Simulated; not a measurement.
# BHO (singlet): the correlation ladder at distance B1–O2 = 1.272 Å, 6-31G

Aim: climb from Hartree-Fock through coupled cluster and multireference methods for BHO (singlet) at one geometry and basis, and see what each rung misses.

The runs use an electronic-structure code, Gaussian basis; 6-31G, core rule «outside noble gas», up to 2 orbitals frozen.

Plan: UHF; CCSD(T) on RHF; BCCD(T) on RHF; CISD; CCSDT(Q) on RHF; CISDTQ; CCSDTQ on RHF; CASSCF and MRCISD+Q, 2 electrons in 2 orbitals; CASSCF and NEVPT2, 2 electrons in 2 orbitals; CASSCF and MRCISD+Q, 10 electrons in 9 orbitals; CASSCF and NEVPT2, 10 electrons in 9 orbitals; Full CI.

24 further runs of the same task are left out: 8 for a known fault of the program, 13 that didn't finish, 3 set aside as unsound or not needed. Runs told in other sessions of the task aren't counted.

## Step 1: What is computed

The geometry derives from a PBE0/def2-TZVP stationary point (not a proven minimum). One bond is set to the value named and the two fragments are kept rigid.

3 atoms, charge 0, spin multiplicity 1.

Atoms are counted from 1 here; the program's logs count them from 0.

Bond lengths: B1–O2 1.272 Å, O2–H3 0.952 Å. Angles: B1–O2–H3 180.0°.

In the tables R marks a restricted determinant and U an unrestricted one; 'pair' is the active space of 2 electrons in 2 orbitals; 'valence' is the active space of 10 electrons in 9 orbitals; energies count from the table's Hartree-Fock row.

## Step 2: UHF

File in.yaml:

```yaml
crystal:
  periodic: [false, false, false]
  atoms:
    - {symbol: B, position_ang: [0.000000, 0.000000, 1.165459]}
    - {symbol: O, position_ang: [0.000000, 0.000000, -0.106612]}
    - {symbol: H, position_ang: [0.000000, 0.000000, -1.058847]}
basis:
  gaussian: {orbitals: 6-31G}
magnetization: {spin_polarized: true, initial_magnetization: 0}
hamiltonian: {xc: hf}
output: {orbitals: {seedname: orbitals}}
```

Launch:

```console
dft run in.yaml --threads 1 --pin off --events-out ev --progress --plain --max-ram 2393MiB
```

Output:

```text
Functional definition: HF
  name "HF"
  cite "Fock, Z. Phys. 61, 126 (1930) doi:10.1007/BF01340294"
  parent pbe
  exchange = exact_x
  correlation = 0
233 factors; integrals over basis functions are off by at most 2.6e-4 eV
mean field evaluation 1: about -2721.3504 eV, gradient 1.8e1 eV
mean field evaluation 2: about -2721.3524 eV, gradient 1.8e1 eV
mean field evaluation 4: about -2722.5946 eV, gradient 1.1e0 eV
mean field evaluation 8: about -2722.6055 eV, gradient 5.7e-4 eV
mean field evaluation 16: about -2722.5495 eV, gradient 6.0e-1 eV
mean field evaluation 32: about -2722.6050 eV, gradient 1.9e-1 eV
mean field -2722.60547316 eV, -100.0539056904 hartree, gradient 1.4e-5 eV, S^2 0.000000; 0 other end points of the search recorded, 0 dependent functions left out
reference -2722.60547316 eV, -100.0539056904 hartree; 7, 7 occupied and 13, 13 virtual orbitals, 233 factors
Total energy: -2722.60547316 eV, -100.0539056904 hartree
```

It took 0.12 s on 1 thread of Intel Xeon at 2.60GHz, shared host.

From the report: ⟨S²⟩ of the determinant 0.000 (pure singlet: 0.00).

The unrestricted search falls back on the restricted solution.

## Step 3: CCSD(T) on RHF

in.yaml, as its differences from that of step 2:

```diff
@@ -8,4 +8,3 @@
   gaussian: {orbitals: 6-31G}
-magnetization: {spin_polarized: true, initial_magnetization: 0}
-hamiltonian: {xc: hf}
-output: {orbitals: {seedname: orbitals}}
+magnetization: {spin_polarized: false}
+correlation: {method: ccsd_t, electrons: outside_noble_gas}
```

Same command.

Output:

```text
Functional definition: HF
  name "HF"
  cite "Fock, Z. Phys. 61, 126 (1930) doi:10.1007/BF01340294"
  parent pbe
  exchange = exact_x
  correlation = 0
233 factors; integrals over basis functions are off by at most 2.6e-4 eV
mean field evaluation 1: about -2721.3504 eV, gradient 2.6e1 eV
mean field evaluation 2: about -2721.3524 eV, gradient 2.6e1 eV
mean field evaluation 4: about -2722.5946 eV, gradient 1.5e0 eV
mean field evaluation 8: about -2722.6055 eV, gradient 4.5e-4 eV
mean field evaluation 16: about -2722.6050 eV, gradient 2.6e-1 eV
mean field -2722.60547316 eV, -100.0539056904 hartree, gradient 1.8e-6 eV, S^2 0.000000; 0 other end points of the search recorded, 0 dependent functions left out
2 core orbitals not correlated: weight in the atoms' cores, before any rotation towards them, 1.000 or more for the frozen orbitals, at most 0.000 for the correlated occupied ones
reference -2722.60547316 eV, -100.0539056904 hartree; 5, 5 occupied and 13, 13 virtual orbitals, 233 factors
second order -4.42872893 eV of doubles, -0.00000000 eV of singles
cycle   1  -4.51231002 eV  change   -8.4e-2 eV  update   8.4e-2
cycle   2  -4.74869727 eV  change   -2.4e-1 eV  update   3.0e-2
cycle   3  -4.83148624 eV  change   -8.3e-2 eV  update   1.6e-2
cycle   4  -4.82651769 eV  change    5.0e-3 eV  update   2.9e-3
cycle   5  -4.82754577 eV  change   -1.0e-3 eV  update   1.0e-3
cycle   6  -4.82732022 eV  change    2.3e-4 eV  update   4.1e-4
cycle   7  -4.82727428 eV  change    4.6e-5 eV  update   9.9e-5
cycle   8  -4.82734031 eV  change   -6.6e-5 eV  update   2.8e-5
cycle   9  -4.82734355 eV  change   -3.2e-6 eV  update   7.1e-6
perturbative correction -0.11947866 eV, -0.0043907596 hartree
Total energy: -2727.55229536 eV, -100.2356980532 hartree
```

Run time: 0.18 s. Hardware: 1 thread of Intel Xeon at 2.60GHz, shared host.

From the report: correlation -4.9468 eV; T1 0.019; largest double amplitude 0.12.

## Step 4: BCCD(T) on RHF

in.yaml, as its differences from that of step 3:

```diff
@@ -9,2 +9,2 @@
 magnetization: {spin_polarized: false}
-correlation: {method: ccsd_t, electrons: outside_noble_gas}
+correlation: {method: bccd_t, electrons: outside_noble_gas}
```

Launched as before.

Output:

```text
Functional definition: HF
  name "HF"
  cite "Fock, Z. Phys. 61, 126 (1930) doi:10.1007/BF01340294"
  parent pbe
  exchange = exact_x
  correlation = 0
233 factors; integrals over basis functions are off by at most 2.6e-4 eV
mean field evaluation 1: about -2721.3504 eV, gradient 2.6e1 eV
mean field evaluation 2: about -2721.3524 eV, gradient 2.6e1 eV
mean field evaluation 4: about -2722.5946 eV, gradient 1.5e0 eV
mean field evaluation 8: about -2722.6055 eV, gradient 4.5e-4 eV
mean field evaluation 16: about -2722.6050 eV, gradient 2.6e-1 eV
mean field -2722.60547316 eV, -100.0539056904 hartree, gradient 1.8e-6 eV, S^2 0.000000; 0 other end points of the search recorded, 0 dependent functions left out
2 core orbitals not correlated: weight in the atoms' cores, before any rotation towards them, 1.000 or more for the frozen orbitals, at most 0.000 for the correlated occupied ones
reference -2722.60547316 eV, -100.0539056904 hartree; 5, 5 occupied and 13, 13 virtual orbitals, 233 factors
second order -4.42872893 eV of doubles, -0.00000000 eV of singles
cycle   1  -4.51087395 eV  change   -8.2e-2 eV  update   8.4e-2
cycle   2  -4.72896135 eV  change   -2.2e-1 eV  update   3.3e-2
cycle   3  -4.81347766 eV  change   -8.5e-2 eV  update   1.8e-2
cycle   4  -4.80971349 eV  change    3.8e-3 eV  update   3.7e-3
cycle   5  -4.80827266 eV  change    1.4e-3 eV  update   1.5e-3
cycle   6  -4.80857233 eV  change   -3.0e-4 eV  update   5.3e-4
cycle   7  -4.80815672 eV  change    4.2e-4 eV  update   1.7e-4
cycle   8  -4.80817985 eV  change   -2.3e-5 eV  update   4.2e-5
cycle   9  -4.80820636 eV  change   -2.7e-5 eV  update   1.0e-5
cycle  10  -4.80820077 eV  change    5.6e-6 eV  update   2.5e-6
perturbative correction -0.14423857 eV, -0.0053006697 hartree
Total energy: -2727.55791250 eV, -100.2359044793 hartree
```

Wall time 0.24 s (1 thread of Intel Xeon at 2.60GHz, shared host).

From the report: correlation -4.9524 eV; largest double amplitude 0.12.

## Step 5: CISD

in.yaml, as its differences from that of step 4:

```diff
@@ -8,3 +8,2 @@
   gaussian: {orbitals: 6-31G}
-magnetization: {spin_polarized: false}
-correlation: {method: bccd_t, electrons: outside_noble_gas}
+correlation: {active_space: {ras: {orbitals: [5, 0, 13], electrons: 10, max_holes: 2, max_particles: 2}, fixed_orbitals: true}}
```

The command is unchanged.

Output:

```text
Functional definition: HF
  name "HF"
  cite "Fock, Z. Phys. 61, 126 (1930) doi:10.1007/BF01340294"
  parent pbe
  exchange = exact_x
  correlation = 0
233 factors; integrals over basis functions are off by at most 2.6e-4 eV
mean field evaluation 1: about -2721.3504 eV, gradient 2.6e1 eV
mean field evaluation 2: about -2721.3524 eV, gradient 2.6e1 eV
mean field evaluation 4: about -2722.5946 eV, gradient 1.5e0 eV
mean field evaluation 8: about -2722.6055 eV, gradient 4.5e-4 eV
mean field -2722.60547316 eV, -100.0539056904 hartree, gradient 1.8e-6 eV, S^2 0.000000; 0 other end points of the search recorded, 0 dependent functions left out
reference -2722.60547316 eV, -100.0539056904 hartree; 7, 7 occupied and 13, 13 virtual orbitals, 233 factors
state -2727.12176313 eV, -100.2198762854 hartree
Total energy: -2727.12176313 eV, -100.2198762854 hartree
```

Wall time 0.42 s (1 thread of Intel Xeon at 2.60GHz, shared host).

From the report: 1,764 determinants.

## Step 6: CCSDT(Q) on RHF

in.yaml, as its differences from that of step 5:

```diff
@@ -8,2 +8,3 @@
   gaussian: {orbitals: 6-31G}
-correlation: {active_space: {ras: {orbitals: [5, 0, 13], electrons: 10, max_holes: 2, max_particles: 2}, fixed_orbitals: true}}
+magnetization: {spin_polarized: false}
+correlation: {method: ccsdt_q, electrons: outside_noble_gas}
```

Same command.

Output:

```text
Functional definition: HF
  name "HF"
  cite "Fock, Z. Phys. 61, 126 (1930) doi:10.1007/BF01340294"
  parent pbe
  exchange = exact_x
  correlation = 0
386 factors; integrals over basis functions are off by at most 1.1e-7 eV
mean field evaluation 1: about -2721.3504 eV, gradient 2.6e1 eV
mean field evaluation 2: about -2721.3524 eV, gradient 2.6e1 eV
mean field evaluation 4: about -2722.5947 eV, gradient 1.5e0 eV
mean field evaluation 8: about -2722.6055 eV, gradient 4.5e-4 eV
mean field evaluation 16: about -2722.6051 eV, gradient 2.6e-1 eV
mean field -2722.60550361 eV, -100.0539068092 hartree, gradient 1.8e-6 eV, S^2 0.000000; 0 other end points of the search recorded, 0 dependent functions left out
2 core orbitals not correlated: weight in the atoms' cores, before any rotation towards them, 1.000 or more for the frozen orbitals, at most 0.000 for the correlated occupied ones
reference -2722.60550361 eV, -100.0539068092 hartree; 5, 5 occupied and 13, 13 virtual orbitals, 386 factors
second order -4.42880267 eV of doubles, -0.00000000 eV of singles
cycle   1  -4.51236228 eV  change   -8.4e-2 eV  update   8.9e-2
cycle   2  -4.78948939 eV  change   -2.8e-1 eV  update   4.5e-2
cycle   3  -4.96581275 eV  change   -1.8e-1 eV  update   2.4e-2
cycle   4  -4.95704854 eV  change    8.8e-3 eV  update   4.8e-3
cycle   5  -4.95474350 eV  change    2.3e-3 eV  update   2.2e-3
cycle   6  -4.95651912 eV  change   -1.8e-3 eV  update   9.2e-4
cycle   7  -4.95600134 eV  change    5.2e-4 eV  update   3.9e-4
cycle   8  -4.95598790 eV  change    1.3e-5 eV  update   1.3e-4
cycle   9  -4.95610923 eV  change   -1.2e-4 eV  update   5.0e-5
cycle  10  -4.95611951 eV  change   -1.0e-5 eV  update   1.5e-5
cycle  11  -4.95611979 eV  change   -2.8e-7 eV  update   4.9e-6
cycle  12  -4.95611988 eV  change   -8.7e-8 eV  update   1.5e-6
cycle  13  -4.95611865 eV  change    1.2e-6 eV  update   3.8e-7
perturbative correction -0.01730214 eV, -0.0006358420 hartree
Total energy: -2727.57892440 eV, -100.2366766523 hartree
```

Wall time 0.69 s (1 thread of Intel Xeon at 2.60GHz, shared host).

From the report: correlation -4.9734 eV; T1 0.018; largest double amplitude 0.13.

## Step 7: CISDTQ

in.yaml, as its differences from that of step 6:

```diff
@@ -8,3 +8,2 @@
   gaussian: {orbitals: 6-31G}
-magnetization: {spin_polarized: false}
-correlation: {method: ccsdt_q, electrons: outside_noble_gas}
+correlation: {active_space: {ras: {orbitals: [5, 0, 13], electrons: 10, max_holes: 4, max_particles: 4}, fixed_orbitals: true}}
```

Same command.

Output:

```text
Functional definition: HF
  name "HF"
  cite "Fock, Z. Phys. 61, 126 (1930) doi:10.1007/BF01340294"
  parent pbe
  exchange = exact_x
  correlation = 0
233 factors; integrals over basis functions are off by at most 2.6e-4 eV
mean field evaluation 1: about -2721.3504 eV, gradient 2.6e1 eV
mean field evaluation 2: about -2721.3524 eV, gradient 2.6e1 eV
mean field evaluation 4: about -2722.5946 eV, gradient 1.5e0 eV
mean field evaluation 8: about -2722.6055 eV, gradient 4.5e-4 eV
mean field -2722.60547316 eV, -100.0539056904 hartree, gradient 1.8e-6 eV, S^2 0.000000; 0 other end points of the search recorded, 0 dependent functions left out
reference -2722.60547316 eV, -100.0539056904 hartree; 7, 7 occupied and 13, 13 virtual orbitals, 233 factors
state -2727.55490357 eV, -100.2357939030 hartree
Total energy: -2727.55490357 eV, -100.2357939030 hartree
```

It took 2.3 s on 1 thread of Intel Xeon at 2.60GHz, shared host.

From the report: 276,306 determinants.

## Step 8: CCSDTQ on RHF

in.yaml, as its differences from that of step 7:

```diff
@@ -8,2 +8,3 @@
   gaussian: {orbitals: 6-31G}
-correlation: {active_space: {ras: {orbitals: [5, 0, 13], electrons: 10, max_holes: 4, max_particles: 4}, fixed_orbitals: true}}
+magnetization: {spin_polarized: false}
+correlation: {method: ccsdtq, electrons: outside_noble_gas}
```

The command is unchanged.

Output:

```text
Functional definition: HF
  name "HF"
  cite "Fock, Z. Phys. 61, 126 (1930) doi:10.1007/BF01340294"
  parent pbe
  exchange = exact_x
  correlation = 0
386 factors; integrals over basis functions are off by at most 1.1e-7 eV
mean field evaluation 1: about -2721.3504 eV, gradient 2.6e1 eV
mean field evaluation 2: about -2721.3524 eV, gradient 2.6e1 eV
mean field evaluation 4: about -2722.5947 eV, gradient 1.5e0 eV
mean field evaluation 8: about -2722.6055 eV, gradient 4.5e-4 eV
mean field evaluation 16: about -2722.6051 eV, gradient 2.6e-1 eV
mean field -2722.60550361 eV, -100.0539068092 hartree, gradient 1.8e-6 eV, S^2 0.000000; 0 other end points of the search recorded, 0 dependent functions left out
2 core orbitals not correlated: weight in the atoms' cores, before any rotation towards them, 1.000 or more for the frozen orbitals, at most 0.000 for the correlated occupied ones
reference -2722.60550361 eV, -100.0539068092 hartree; 5, 5 occupied and 13, 13 virtual orbitals, 386 factors
second order -4.42880267 eV of doubles, -0.00000000 eV of singles
cycle   1  -4.51236171 eV  change   -8.4e-2 eV  update   9.0e-2
cycle   2  -4.80569128 eV  change   -2.9e-1 eV  update   4.6e-2
cycle   3  -4.97296944 eV  change   -1.7e-1 eV  update   2.6e-2
cycle   4  -4.97234177 eV  change    6.3e-4 eV  update   7.5e-3
cycle   5  -4.96986981 eV  change    2.5e-3 eV  update   3.9e-3
cycle   6  -4.97356538 eV  change   -3.7e-3 eV  update   1.7e-3
cycle   7  -4.97222475 eV  change    1.3e-3 eV  update   7.5e-4
cycle   8  -4.97210408 eV  change    1.2e-4 eV  update   2.3e-4
cycle   9  -4.97231297 eV  change   -2.1e-4 eV  update   1.2e-4
cycle  10  -4.97233205 eV  change   -1.9e-5 eV  update   3.5e-5
cycle  11  -4.97231900 eV  change    1.3e-5 eV  update   2.0e-5
cycle  12  -4.97232789 eV  change   -8.9e-6 eV  update   7.7e-6
cycle  13  -4.97232110 eV  change    6.8e-6 eV  update   2.5e-6
cycle  14  -4.97231959 eV  change    1.5e-6 eV  update   6.7e-7
cycle  15  -4.97231950 eV  change    8.5e-8 eV  update   3.2e-7
Total energy: -2727.57782311 eV, -100.2366361805 hartree
```

Wall time 8 s (1 thread of Intel Xeon at 2.60GHz, shared host).

From the report: correlation -4.9723 eV; T1 0.018; largest double amplitude 0.13.

## Step 9: CASSCF and MRCISD+Q, 2 electrons in 2 orbitals

in.yaml, as its differences from that of step 8:

```diff
@@ -8,3 +8,2 @@
   gaussian: {orbitals: 6-31G}
-magnetization: {spin_polarized: false}
-correlation: {method: ccsdtq, electrons: outside_noble_gas}
+correlation: {method: fic_mrcisd_q, electrons: outside_noble_gas, active_space: {window: {electrons: 2, orbitals: 2}}}
```

Same command.

Output:

```text
Functional definition: HF
  name "HF"
  cite "Fock, Z. Phys. 61, 126 (1930) doi:10.1007/BF01340294"
  parent pbe
  exchange = exact_x
  correlation = 0
233 factors; integrals over basis functions are off by at most 2.6e-4 eV
mean field evaluation 1: about -2721.3504 eV, gradient 2.6e1 eV
mean field evaluation 2: about -2721.3524 eV, gradient 2.6e1 eV
mean field evaluation 4: about -2722.5946 eV, gradient 1.5e0 eV
mean field evaluation 8: about -2722.6055 eV, gradient 4.5e-4 eV
mean field -2722.60547316 eV, -100.0539056904 hartree, gradient 1.8e-6 eV, S^2 0.000000; 0 other end points of the search recorded, 0 dependent functions left out
reference -2722.60547316 eV, -100.0539056904 hartree; 7, 7 occupied and 13, 13 virtual orbitals, 233 factors
state -2723.10172786 eV, -100.0721427143 hartree
contracted CI cycle   1: correlation 0.00000000 eV, 0.0000000000 hartree, residual 1.84e1 eV
contracted CI cycle   2: correlation -3.79363534 eV, -0.1394135274 hartree, residual 3.75e0 eV
contracted CI cycle   3: correlation -4.05587607 eV, -0.1490506963 hartree, residual 1.26e0 eV
contracted CI cycle   4: correlation -4.08194076 eV, -0.1500085559 hartree, residual 3.76e-1 eV
contracted CI cycle   5: correlation -4.08486421 eV, -0.1501159910 hartree, residual 1.67e-1 eV
contracted CI cycle   6: correlation -4.08550792 eV, -0.1501396467 hartree, residual 8.22e-2 eV
contracted CI cycle   7: correlation -4.08564870 eV, -0.1501448203 hartree, residual 4.25e-2 eV
contracted CI cycle   8: correlation -4.08568166 eV, -0.1501460316 hartree, residual 1.80e-2 eV
contracted CI cycle   9: correlation -4.08568730 eV, -0.1501462388 hartree, residual 5.95e-3 eV
contracted CI cycle  10: correlation -4.08568783 eV, -0.1501462583 hartree, residual 1.63e-3 eV
contracted CI cycle  11: correlation -4.08568787 eV, -0.1501462597 hartree, residual 5.54e-4 eV
state -2723.10172786 eV, -100.0721427143 hartree; corrected -2727.50280986 eV, -100.2338794946 hartree
state -2722.97552999 eV, -100.0675050282 hartree
contracted CI cycle   1: correlation 0.00000000 eV, 0.0000000000 hartree, residual 1.95e1 eV
contracted CI cycle   2: correlation -3.94235204 eV, -0.1448787652 hartree, residual 3.41e0 eV
contracted CI cycle   3: correlation -4.17983197 eV, -0.1536059916 hartree, residual 1.42e0 eV
contracted CI cycle   4: correlation -4.21690007 eV, -0.1549682191 hartree, residual 5.13e-1 eV
contracted CI cycle   5: correlation -4.22286668 eV, -0.1551874880 hartree, residual 1.88e-1 eV
contracted CI cycle   6: correlation -4.22354027 eV, -0.1552122421 hartree, residual 6.13e-2 eV
contracted CI cycle   7: correlation -4.22361242 eV, -0.1552148935 hartree, residual 1.78e-2 eV
contracted CI cycle   8: correlation -4.22361828 eV, -0.1552151090 hartree, residual 5.02e-3 eV
contracted CI cycle   9: correlation -4.22361878 eV, -0.1552151272 hartree, residual 1.52e-3 eV
contracted CI cycle  10: correlation -4.22361883 eV, -0.1552151290 hartree, residual 4.59e-4 eV
state -2722.97552999 eV, -100.0675050282 hartree; corrected -2727.48406748 eV, -100.2331907248 hartree
state -2723.10172786 eV, -100.0721427143 hartree; corrected -2727.50280986 eV, -100.2338794946 hartree
2 active orbitals were swapped for others, from the solution at -2722.97537354 eV, -100.0674992785 hartree to that at -2723.10172518 eV, -100.0721426156 hartree; typed "places" are swapped only where nearly empty or full, and so, without "given_window_search", are "orbital_numbers", "shells" and a window whose orbitals a file names under [Active]
Total energy: -2727.50280986 eV, -100.2338794946 hartree
```

Wall time 0.54 s (1 thread of Intel Xeon at 2.60GHz, shared host).

From the report: 4 determinants; active occupations 1.98, 0.02.

## Step 10: CASSCF and NEVPT2, 2 electrons in 2 orbitals

in.yaml, as its differences from that of step 9:

```diff
@@ -8,2 +8,2 @@
   gaussian: {orbitals: 6-31G}
-correlation: {method: fic_mrcisd_q, electrons: outside_noble_gas, active_space: {window: {electrons: 2, orbitals: 2}}}
+correlation: {method: sc_nevpt2, electrons: outside_noble_gas, active_space: {window: {electrons: 2, orbitals: 2}}}
```

Launched as before.

Output:

```text
Functional definition: HF
  name "HF"
  cite "Fock, Z. Phys. 61, 126 (1930) doi:10.1007/BF01340294"
  parent pbe
  exchange = exact_x
  correlation = 0
233 factors; integrals over basis functions are off by at most 2.6e-4 eV
mean field evaluation 1: about -2721.3504 eV, gradient 2.6e1 eV
mean field evaluation 2: about -2721.3524 eV, gradient 2.6e1 eV
mean field evaluation 4: about -2722.5946 eV, gradient 1.5e0 eV
mean field evaluation 8: about -2722.6055 eV, gradient 4.5e-4 eV
mean field -2722.60547316 eV, -100.0539056904 hartree, gradient 1.8e-6 eV, S^2 0.000000; 0 other end points of the search recorded, 0 dependent functions left out
reference -2722.60547316 eV, -100.0539056904 hartree; 7, 7 occupied and 13, 13 virtual orbitals, 233 factors
state -2723.10172786 eV, -100.0721427143 hartree
state -2723.10172786 eV, -100.0721427143 hartree; corrected -2727.10194444 eV, -100.2191479622 hartree
state -2722.97552999 eV, -100.0675050282 hartree
state -2722.97552999 eV, -100.0675050282 hartree; corrected -2727.06808563 eV, -100.2179036738 hartree
state -2723.10172786 eV, -100.0721427143 hartree; corrected -2727.10194444 eV, -100.2191479622 hartree
2 active orbitals were swapped for others, from the solution at -2722.97537354 eV, -100.0674992785 hartree to that at -2723.10172518 eV, -100.0721426156 hartree; typed "places" are swapped only where nearly empty or full, and so, without "given_window_search", are "orbital_numbers", "shells" and a window whose orbitals a file names under [Active]
Total energy: -2727.10194444 eV, -100.2191479622 hartree
```

Wall time 0.24 s (1 thread of Intel Xeon at 2.60GHz, shared host).

From the report: 4 determinants; active occupations 1.98, 0.02.

[end of part 1 of 2]
